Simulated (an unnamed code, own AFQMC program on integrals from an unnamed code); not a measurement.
# CH2Si (singlet): quantum Monte Carlo beside coupled cluster at distance Si1–C2 = 2.778 Å, cc-pVDZ

Aim: compute CH2Si (singlet) with auxiliary-field quantum Monte Carlo on the same integrals as coupled cluster, and set the energies side by side.

Program: unnamed code, Gaussian basis, and an in-house AFQMC program on its integrals; all values are calculated. Level of theory: cc-pVDZ, frozen cores. These are calculated values, not measurements.

The runs, in order: PBE (unrestricted); r2SCAN (unrestricted); PBE0 (unrestricted); B3LYP (unrestricted); wB97M-V (unrestricted); B2PLYP (unrestricted); CCSD(T) on RHF; CCSDT(Q) on RHF; Phaseless AFQMC, CISD trial on RHF; UHF; CCSD(T) on UHF; CCSDT(Q) on UHF; Phaseless AFQMC, CISD trial on UHF.

5 further runs of the same task are left out: 5 that didn't finish.

## 1. What is computed

The geometry derives from a PBE0/def2-TZVP stationary point (not a proven minimum). One bond is set to the value named and the two fragments are kept rigid.

4 atoms, charge 0, spin multiplicity 1.

Atoms are counted from 1 here; the program's logs count them from 0.

Bond lengths: C2–H3 1.090 Å, C2–H4 1.090 Å. Angles: H3–C2–H4 113.0°.

## 2. PBE (unrestricted)

in.yaml

```yaml
crystal:
  periodic: [false, false, false]
  atoms:
    - {symbol: Si, position_ang: [0.000000, 0.000000, 0.954086]}
    - {symbol: C, position_ang: [0.000000, 0.000000, -1.823914]}
    - {symbol: H, position_ang: [0.000000, -0.909276, -2.425482]}
    - {symbol: H, position_ang: [0.000000, 0.909276, -2.425482]}
basis:
  gaussian: {orbitals: cc-pVDZ}
magnetization: {spin_polarized: true, initial_magnetization: 0}
hamiltonian: {xc: {name: PBE}}
output: {orbitals: {seedname: orbitals}}
```

The run is started by

```
dft run in.yaml --threads 1 --pin off --events-out ev --progress --plain --max-ram 1382MiB
```

The program printed:

```text
Functional definition: PBE
  name "PBE"
  cite "Perdew, Burke & Ernzerhof, Phys. Rev. Lett. 77, 3865 (1996) doi:10.1103/PhysRevLett.77.3865"
  parent pbe
  parameter kappa = 0.804
  parameter beta = 0.06672455060314922
  exchange = pbe_x(kappa = kappa, mu = beta*pi^2/3)
  correlation = pbe_c(beta = beta)
534 factors; their error is unknown
mean field evaluation 1: about -8907.9065 eV, gradient 5.5e1 eV
mean field evaluation 2: about -8672.8970 eV, gradient 1.4e2 eV
mean field evaluation 4: about -8921.4891 eV, gradient 2.9e1 eV
mean field evaluation 8: about -8925.7958 eV, gradient 2.8e1 eV
mean field evaluation 16: about -8934.9338 eV, gradient 1.6e-5 eV
mean field evaluation 32: about -8935.3363 eV, gradient 1.5e-1 eV
mean field evaluation 64: about -8935.3391 eV, gradient 8.3e-6 eV
mean field evaluation 96: about -8935.3390 eV, gradient 6.9e-2 eV
mean field evaluation 128: about -8933.9161 eV, gradient 7.2e0 eV
mean field evaluation 160: about -8935.3321 eV, gradient 9.4e-1 eV
mean field evaluation 192: about -8934.9673 eV, gradient 5.0e0 eV
mean field evaluation 224: about -8934.9506 eV, gradient 5.0e0 eV
mean field evaluation 256: about -8935.3304 eV, gradient 1.4e-1 eV
mean field -8935.33911849 eV, -328.3676560142 hartree, gradient 2.3e-6 eV, S^2 1.032813; 16 other end points of the search recorded, 0 dependent functions left out
reference -8935.33914731 eV, -328.3676570732 hartree; 11, 11 occupied and 31, 31 virtual orbitals, 534 factors
Total energy: -8935.33914731 eV, -328.3676570732 hartree
```

Run time: 9.5 s. Hardware: 1 thread of AMD EPYC 7R13 (Zen 3), shared host.

From the report: ⟨S²⟩ of the determinant 1.033 (pure singlet: 0.00). The determinant is far from a pure spin state, so its energy mixes those of several spin states (harmless only where they are near-degenerate, as at dissociation).

## 3. r2SCAN (unrestricted)

in.yaml: that of step 2 with these lines changed.

```diff
@@ -10,3 +10,2 @@
 magnetization: {spin_polarized: true, initial_magnetization: 0}
-hamiltonian: {xc: {name: PBE}}
-output: {orbitals: {seedname: orbitals}}
+hamiltonian: {xc: {name: r2SCAN}}
```

Launched as before.

The program printed, shortened:

```text
Functional definition: r2SCAN
  name "r2SCAN"
  cite "Furness, Kaplan, Ning, Perdew & Sun, J. Phys. Chem. Lett. 11, 8208 (2020) doi:10.1021/acs.jpclett.0c02405"
  cite "Furness, Kaplan, Ning, Perdew & Sun, J. Phys. Chem. Lett. 11, 9248 (2020) doi:10.1021/acs.jpclett.0c03077"
  parent r2scan
[...]
534 factors; their error is unknown
[...]
mean field -8939.40854224 eV, -328.5172045784 hartree, gradient 1.4e-6 eV, S^2 1.099994; 16 other end points of the search recorded, 0 dependent functions left out
reference -8939.40855162 eV, -328.5172049233 hartree; 11, 11 occupied and 31, 31 virtual orbitals, 534 factors
Total energy: -8939.40855162 eV, -328.5172049233 hartree
```

Wall time 15 s (1 thread of AMD EPYC 7R13 (Zen 3), shared host).

From the report: ⟨S²⟩ of the determinant 1.100 (pure singlet: 0.00). The determinant is far from a pure spin state, so its energy mixes those of several spin states (harmless only where they are near-degenerate, as at dissociation).

## 4. PBE0 (unrestricted)

in.yaml: that of step 3 with these lines changed.

```diff
@@ -10,2 +10,3 @@
 magnetization: {spin_polarized: true, initial_magnetization: 0}
-hamiltonian: {xc: {name: r2SCAN}}
+hamiltonian: {xc: {name: PBE0}}
+output: {orbitals: {seedname: orbitals}}
```

Launched as before.

The program printed, shortened:

```text
Functional definition: PBE0
  name "PBE0"
  cite "Adamo & Barone, J. Chem. Phys. 110, 6158 (1999) doi:10.1063/1.478522"
  cite "Perdew, Burke & Ernzerhof, Phys. Rev. Lett. 77, 3865 (1996) doi:10.1103/PhysRevLett.77.3865"
  parent pbe
[...]
404 factors; integrals over basis functions are off by at most 1.3e-3 eV
[...]
mean field -8936.06641670 eV, -328.3943837303 hartree, gradient 2.2e-6 eV, S^2 1.118244; 10 other end points of the search recorded, 0 dependent functions left out
reference -8936.06643876 eV, -328.3943845409 hartree; 11, 11 occupied and 31, 31 virtual orbitals, 404 factors
Total energy: -8936.06643876 eV, -328.3943845409 hartree
```

It took 9.5 s on 1 thread of AMD EPYC 7R13 (Zen 3), shared host.

From the report: ⟨S²⟩ of the determinant 1.118 (pure singlet: 0.00). The determinant is far from a pure spin state, so its energy mixes those of several spin states (harmless only where they are near-degenerate, as at dissociation).

## 5. B3LYP (unrestricted)

in.yaml: that of step 4 with these lines changed.

```diff
@@ -10,3 +10,2 @@
 magnetization: {spin_polarized: true, initial_magnetization: 0}
-hamiltonian: {xc: {name: PBE0}}
-output: {orbitals: {seedname: orbitals}}
+hamiltonian: {xc: {name: B3LYP}}
```

Same command.

The program printed, shortened:

```text
Functional definition: B3LYP
  name "B3LYP"
  cite "Stephens, Devlin, Chabalowski & Frisch, J. Phys. Chem. 98, 11623 (1994) doi:10.1021/j100096a001"
  cite "Becke, Phys. Rev. A 38, 3098 (1988) doi:10.1103/PhysRevA.38.3098"
  cite "Lee, Yang & Parr, Phys. Rev. B 37, 785 (1988) doi:10.1103/PhysRevB.37.785"
  cite "Vosko, Wilk & Nusair, Can. J. Phys. 58, 1200 (1980) doi:10.1139/p80-159"
[...]
404 factors; integrals over basis functions are off by at most 1.3e-3 eV
[...]
mean field -8941.45776815 eV, -328.5925122418 hartree, gradient 3.7e-6 eV, S^2 1.065078; 13 other end points of the search recorded, 0 dependent functions left out
reference -8941.45796154 eV, -328.5925193489 hartree; 11, 11 occupied and 31, 31 virtual orbitals, 404 factors
Total energy: -8941.45796154 eV, -328.5925193489 hartree
```

Wall time 6.5 s (1 thread of AMD EPYC 7R13 (Zen 3), shared host).

From the report: ⟨S²⟩ of the determinant 1.065 (pure singlet: 0.00). The determinant is far from a pure spin state, so its energy mixes those of several spin states (harmless only where they are near-degenerate, as at dissociation).

## 6. wB97M-V (unrestricted)

in.yaml: that of step 5 with these lines changed.

```diff
@@ -10,2 +10,3 @@
 magnetization: {spin_polarized: true, initial_magnetization: 0}
-hamiltonian: {xc: {name: B3LYP}}
+hamiltonian: {xc: {name: wB97M-V}}
+output: {orbitals: {seedname: orbitals}}
```

Same command.

The program printed, shortened:

```text
Functional definition: wB97M-V
  name "wB97M-V"
  cite "Mardirossian & Head-Gordon, J. Chem. Phys. 144, 214110 (2016) doi:10.1063/1.4952647"
  cite "Becke, J. Chem. Phys. 107, 8554 (1997) doi:10.1063/1.475007"
  cite "Vydrov & Van Voorhis, J. Chem. Phys. 133, 244103 (2010) doi:10.1063/1.3521275"
  # Of w^i u^j: cxij and so on, Table III.
[...]
  gx(w, u) = 1 - cx + cx01*u + cx10*w
  gss(w, u) = css00 + css04*u^4 + css10*w + css20*w^2 + css43*w^4*u^3
  gos(w, u) = cos00 + cos10*w + (cos20 + cos21*u)*w^2 + (cos60 + cos61*u)*w^6
[...]
      + integral(e_c_pw_mod_opposite_spin*gos(b97_w_opposite, b97_u_opposite)) + vv10(b, c)
404 factors; integrals over basis functions are off by at most 1.3e-3 eV
142 factors; integrals over basis functions are off by at most 1.3e-5 eV
[...]
mean field -8939.43330965 eV, -328.5181147642 hartree, gradient 2.5e-6 eV, S^2 1.036339; 6 other end points of the search recorded, 0 dependent functions left out
reference -8939.43334067 eV, -328.5181159042 hartree; 11, 11 occupied and 31, 31 virtual orbitals, 404 factors
Total energy: -8939.43334067 eV, -328.5181159042 hartree
```

It took 15 s on 1 thread of AMD EPYC 7R13 (Zen 3), shared host.

From the report: ⟨S²⟩ of the determinant 1.036 (pure singlet: 0.00). The determinant is far from a pure spin state, so its energy mixes those of several spin states (harmless only where they are near-degenerate, as at dissociation).

## 7. B2PLYP (unrestricted)

in.yaml: that of step 6 with these lines changed.

```diff
@@ -10,3 +10,3 @@
 magnetization: {spin_polarized: true, initial_magnetization: 0}
-hamiltonian: {xc: {name: wB97M-V}}
-output: {orbitals: {seedname: orbitals}}
+hamiltonian: {xc: {name: B2PLYP}}
+correlation: {electrons: outside_noble_gas}
```

Same command.

The program printed, shortened:

```text
Functional definition: B2PLYP
  name "B2PLYP"
  cite "Grimme, J. Chem. Phys. 124, 034108 (2006) doi:10.1063/1.2148954"
  cite "Becke, Phys. Rev. A 38, 3098 (1988) doi:10.1103/PhysRevA.38.3098"
  cite "Lee, Yang & Parr, Phys. Rev. B 37, 785 (1988) doi:10.1103/PhysRevB.37.785"
[...]
404 factors; integrals over basis functions are off by at most 1.3e-3 eV
[...]
mean field -8934.50335628 eV, -328.3369423193 hartree, gradient 4.5e-9 eV, S^2 1.258678; 7 other end points of the search recorded, 0 dependent functions left out
6 core orbitals not correlated: weight in the atoms' cores, before any rotation towards them, 1.000 or more for the frozen orbitals, at most 0.000 for the correlated occupied ones
reference -8934.50347992 eV, -328.3369468630 hartree; 5, 5 occupied and 31, 31 virtual orbitals, 404 factors
second order -5.79172214 eV of doubles, -0.00000000 eV of singles
Total energy: -8936.06724489 eV, -328.3944141660 hartree
```

Wall time 4.6 s (1 thread of AMD EPYC 7R13 (Zen 3), shared host).

From the report: ⟨S²⟩ of the determinant 1.259 (pure singlet: 0.00). The determinant is far from a pure spin state, so its energy mixes those of several spin states (harmless only where they are near-degenerate, as at dissociation).

## 8. CCSD(T) on RHF

in.yaml: that of step 7 with these lines changed.

```diff
@@ -9,4 +9,3 @@
   gaussian: {orbitals: cc-pVDZ}
-magnetization: {spin_polarized: true, initial_magnetization: 0}
-hamiltonian: {xc: {name: B2PLYP}}
-correlation: {electrons: outside_noble_gas}
+magnetization: {spin_polarized: false}
+correlation: {method: ccsd_t, electrons: outside_noble_gas, hamiltonian_folder: ham}
```

Launched as before.

The program printed, shortened:

```text
Functional definition: HF
  name "HF"
  cite "Fock, Z. Phys. 61, 126 (1930) doi:10.1007/BF01340294"
  parent pbe
[...]
404 factors; integrals over basis functions are off by at most 1.3e-3 eV
[...]
mean field -8917.23100629 eV, -327.7021951651 hartree, gradient 2.5e-6 eV, S^2 0.000000; 10 other end points of the search recorded, 0 dependent functions left out; unrestricted orbitals would lower it
[...]
determinant -8917.23100629 eV, -327.7021951651 hartree, with singles and doubles -8924.44190952 eV, -327.9671909708 hartree
determinant -8916.79335579 eV, -327.6861118057 hartree, with singles and doubles -8922.76603504 eV, -327.9056037197 hartree
determinant -8914.26713651 eV, -327.5932749596 hartree, with singles and doubles -8920.26355463 eV, -327.8136392608 hartree
[...]
unrestricted determinant -8919.47909276 eV, -327.7848108188 hartree, S^2 1.6080
6 core orbitals not correlated: weight in the atoms' cores, before any rotation towards them, 1.000 or more for the frozen orbitals, at most 0.000 for the correlated occupied ones
reference -8917.23100629 eV, -327.7021951651 hartree; 5, 5 occupied and 31, 31 virtual orbitals, 404 factors
second order -5.08361139 eV of doubles, -0.00000000 eV of singles
cycle   1  -7.23583554 eV  change   -2.5e-2 eV  update   4.8e-2
[...]
cycle  15  -7.26402668 eV  change   -3.1e-6 eV  update   1.2e-6
perturbative correction -1.50496020 eV, -0.0553062672 hartree
WARN: the results are in doubt because among natural orbitals full CI differs from the method by +0.387 eV
Total energy: -8925.99999317 eV, -328.0244494890 hartree
In doubt: among natural orbitals full CI differs from the method by +0.387 eV
```

It took 3 s on 1 thread of AMD EPYC 7R13 (Zen 3), shared host.

From the report: correlation -8.7690 eV; T1 0.213; largest double amplitude 0.44. The program marks this result as in doubt; its last lines say why.

This run also writes the integrals to the folder ham.

## 9. CCSDT(Q) on RHF

in.yaml: that of step 8 with these lines changed.

```diff
@@ -10,2 +10,2 @@
 magnetization: {spin_polarized: false}
-correlation: {method: ccsd_t, electrons: outside_noble_gas, hamiltonian_folder: ham}
+correlation: {method: ccsdt_q, electrons: outside_noble_gas}
```

Launched as before.

The program printed, shortened:

```text
Functional definition: HF
  name "HF"
  cite "Fock, Z. Phys. 61, 126 (1930) doi:10.1007/BF01340294"
  parent pbe
[...]
777 factors; integrals over basis functions are off by at most 1.7e-7 eV
[...]
mean field -8917.23102522 eV, -327.7021958606 hartree, gradient 2.7e-6 eV, S^2 0.000000; 10 other end points of the search recorded, 0 dependent functions left out; unrestricted orbitals would lower it
[...]
determinant -8917.23102522 eV, -327.7021958606 hartree, with singles and doubles -8924.44190720 eV, -327.9671908858 hartree
determinant -8916.79337098 eV, -327.6861123639 hartree, with singles and doubles -8922.76604008 eV, -327.9056039049 hartree
determinant -8914.26714559 eV, -327.5932752932 hartree, with singles and doubles -8920.26358710 eV, -327.8136404541 hartree
unrestricted determinant -8919.47911006 eV, -327.7848114546 hartree, S^2 1.6080
6 core orbitals not correlated: weight in the atoms' cores, before any rotation towards them, 1.000 or more for the frozen orbitals, at most 0.000 for the correlated occupied ones
reference -8917.23102522 eV, -327.7021958606 hartree; 5, 5 occupied and 31, 31 virtual orbitals, 777 factors
second order -5.08363679 eV of doubles, -0.00000000 eV of singles
cycle   1  -5.82534950 eV  change   -7.4e-1 eV  update   2.0e-1
[...]
cycle  30  -8.06458480 eV  change   -2.3e-7 eV  update   1.6e-7
perturbative correction -0.54851938 eV, -0.0201577154 hartree
WARN: these amplitudes may be one of several solutions (largest doubles amplitude 0.88, level shift 0.00 eV)
Total energy: -8925.84412940 eV, -328.0187216011 hartree
```

Run time: 7.5 s. Hardware: 1 thread of AMD EPYC 7R13 (Zen 3), shared host.

From the report: correlation -8.6131 eV; T1 0.253; largest double amplitude 0.88. The report flags that the cluster equations may have other roots.

## 10. Phaseless AFQMC, CISD trial on RHF

It reads the integrals that the CCSD(T) run on this determinant wrote.

The run is started by

```
afqmc ham --method phaseless --trial cisd --walkers 60 --populations 1 --least-time 40 --time-step 0.005 --steps-per-block 50 --equilibration-blocks 40 --max-blocks 300 --target-error 0.00076 --factor-cut 1e-05 --seed 1857 --release-times 0.24,0.51,0.99,1.62,2.4 --release-step 0.03 --release-every 4 --taylor-order 6
```

The program printed:

```text
orbitals 36  electrons 5 5  factors 259 of 404
reference energy -327.70219517 Eh
CCSD correlation -0.26694825 Eh in 17 cycles, weight of the determinant in the CISD state 0.3836
energy of the start -327.969143 Eh
 block  time / (1/Eh)  mean weight  energy / Eh
     1     0.250  0.9968  -327.965777
     2     0.500  1.0015  -327.965596
     3     0.750  0.9995  -327.966871
     4     1.000  0.9963  -327.969802
     5     1.250  1.0011  -327.973089
     6     1.500  1.0017  -327.972100
     7     1.750  1.0002  -327.970421
     8     2.000  1.0010  -327.973745
     9     2.250  1.0011  -327.977787
    10     2.500  1.0014  -327.974315
    17     4.250  1.0008  -327.980677
    25     6.250  0.9994  -327.988568
    33     8.250  1.0009  -327.988685
    41    10.250  1.0017  -327.989599
    49    12.250  1.0004  -327.986662
    57    14.250  0.9998  -327.982975
    65    16.250  1.0025  -327.982561
    73    18.250  1.0008  -328.014730
    81    20.250  0.9984  -328.002639
    89    22.250  1.0012  -327.979271
    97    24.250  1.0021  -327.976137
   105    26.250  0.9996  -327.984668
   113    28.250  1.0008  -327.991057
   121    30.250  1.0000  -327.993378
   129    32.250  1.0022  -328.009420
   137    34.250  1.0004  -328.018859
   145    36.250  0.9993  -328.004581
   153    38.250  1.0003  -327.985747
   161    40.250  0.9987  -327.992557
   169    42.250  0.9968  -327.981917
   177    44.250  1.0016  -327.993738
   185    46.250  1.0010  -327.985085
   193    48.250  0.9982  -327.973388
   201    50.250  0.9991  -327.967293
   209    52.250  0.9994  -328.004139
   217    54.250  1.0008  -327.971926
   225    56.250  1.0021  -327.994624
   233    58.250  0.9994  -328.003100
   241    60.250  0.9987  -327.972565
   249    62.250  1.0017  -328.001303
   257    64.250  1.0006  -327.998682
   265    66.250  0.9986  -327.979575
   273    68.250  1.0011  -328.003354
   281    70.250  1.0004  -327.993637
   289    72.250  0.9995  -328.012281
   297    74.250  1.0009  -328.013785
   305    76.250  1.0015  -327.998273
   313    78.250  1.0008  -327.968354
   321    80.250  0.9994  -327.979249
   329    82.250  0.9987  -327.998442
   337    84.250  0.9986  -327.990290
blocks merged  error / Eh  count
     1  0.000801  300
     2  0.001008  150
     4  0.001209  75
     8  0.001388  37
    16  0.001633  18
    32  0.002033  9
released: time / (1/Eh)  energy / Eh  error  mean overlap
  0.24  -327.994558  0.001804  1.0029
  0.51  -327.993958  0.001710  1.0038
  0.99  -327.996085  0.002160  0.9970
  1.62  -327.992344  0.003373  0.9981
  2.40  -327.990130  0.005911  1.0247
energy -327.993922 +/- 0.001633 Eh
```

Energy -8925.1693 ± 0.0444 eV. Caveats: constraint bias not in the error; error above the target; large difference. The error still grows with block length (0.0378 to 0.0553 eV), so the bar may be too small.

## 11. UHF

in.yaml: that of step 9 with these lines changed.

```diff
@@ -9,3 +9,4 @@
   gaussian: {orbitals: cc-pVDZ}
-magnetization: {spin_polarized: false}
-correlation: {method: ccsdt_q, electrons: outside_noble_gas}
+magnetization: {spin_polarized: true, initial_magnetization: 0}
+hamiltonian: {xc: hf}
+output: {orbitals: {seedname: orbitals}}
```

The run is started by

```
dft run in.yaml --threads 1 --pin off --events-out ev --progress --plain --max-ram 1382MiB
```

The program printed, shortened:

```text
Functional definition: HF
  name "HF"
  cite "Fock, Z. Phys. 61, 126 (1930) doi:10.1007/BF01340294"
  parent pbe
[...]
404 factors; integrals over basis functions are off by at most 1.3e-3 eV
[...]
mean field -8919.47909279 eV, -327.7848108198 hartree, gradient 1.6e-6 eV, S^2 1.607987; 12 other end points of the search recorded, 0 dependent functions left out
reference -8919.47909279 eV, -327.7848108198 hartree; 11, 11 occupied and 31, 31 virtual orbitals, 404 factors
Total energy: -8919.47909279 eV, -327.7848108198 hartree
```

It took 1.8 s on 1 thread of AMD EPYC 7R13 (Zen 3), shared host.

From the report: ⟨S²⟩ of the determinant 1.608 (pure singlet: 0.00). The determinant is far from a pure spin state, so its energy mixes those of several spin states (harmless only where they are near-degenerate, as at dissociation).

## 12. CCSD(T) on UHF

in.yaml: that of step 11 with these lines changed.

```diff
@@ -10,3 +10,2 @@
 magnetization: {spin_polarized: true, initial_magnetization: 0}
-hamiltonian: {xc: hf}
-output: {orbitals: {seedname: orbitals}}
+correlation: {method: ccsd_t, electrons: outside_noble_gas, hamiltonian_folder: ham}
```

Launched as before.

The program printed, shortened:

```text
Functional definition: HF
  name "HF"
  cite "Fock, Z. Phys. 61, 126 (1930) doi:10.1007/BF01340294"
  parent pbe
[...]
404 factors; integrals over basis functions are off by at most 1.3e-3 eV
[...]
mean field -8919.47909279 eV, -327.7848108198 hartree, gradient 4.9e-9 eV, S^2 1.607987; 36 other end points of the search recorded, 0 dependent functions left out
determinant -8919.47909279 eV, -327.7848108198 hartree, with singles and doubles -8924.96016080 eV, -327.9862363543 hartree
determinant -8919.46643050 eV, -327.7843454895 hartree, with singles and doubles -8924.94766919 eV, -327.9857772960 hartree
determinant -8919.08937170 eV, -327.7704888339 hartree, with singles and doubles -8924.01789448 eV, -327.9516087057 hartree
determinant -8918.60518467 eV, -327.7526952891 hartree, with singles and doubles -8924.05796655 eV, -327.9530813270 hartree
[...]
determinant -8919.47909279 eV, -327.7848108198 hartree, with singles and doubles -8924.98467593 eV, -327.9871372687 hartree
determinant -8919.46643050 eV, -327.7843454895 hartree, with singles and doubles -8924.96454633 eV, -327.9863975192 hartree
determinant -8916.79335579 eV, -327.6861118057 hartree, with singles and doubles -8922.76593776 eV, -327.9056001448 hartree
6 core orbitals not correlated: weight in the atoms' cores, before any rotation towards them, 1.000 or more for the frozen orbitals, at most 0.000 for the correlated occupied ones
reference -8919.47909279 eV, -327.7848108198 hartree; 5, 5 occupied and 31, 31 virtual orbitals, 404 factors
second order -4.17671538 eV of doubles, -0.00000000 eV of singles
cycle   1  -5.50558423 eV  change   -1.1e-6 eV  update   3.2e-6
perturbative correction -0.19261795 eV, -0.0070785790 hartree
WARN: the results are in doubt because among natural orbitals full CI differs from the method by -0.101 eV
Total energy: -8925.17729496 eV, -327.9942158873 hartree
In doubt: among natural orbitals full CI differs from the method by -0.101 eV
```

It took 12 s on 1 thread of AMD EPYC 7R13 (Zen 3), shared host.

From the report: ⟨S²⟩ of the determinant 1.608 (pure singlet: 0.00); correlation -5.6982 eV; T1 0.061; largest double amplitude 0.15. The determinant is far from a pure spin state, so its energy mixes those of several spin states (harmless only where they are near-degenerate, as at dissociation). The program marks this result as in doubt; its last lines say why.

This run also writes the integrals to the folder ham.

[end of part 1 of 2]
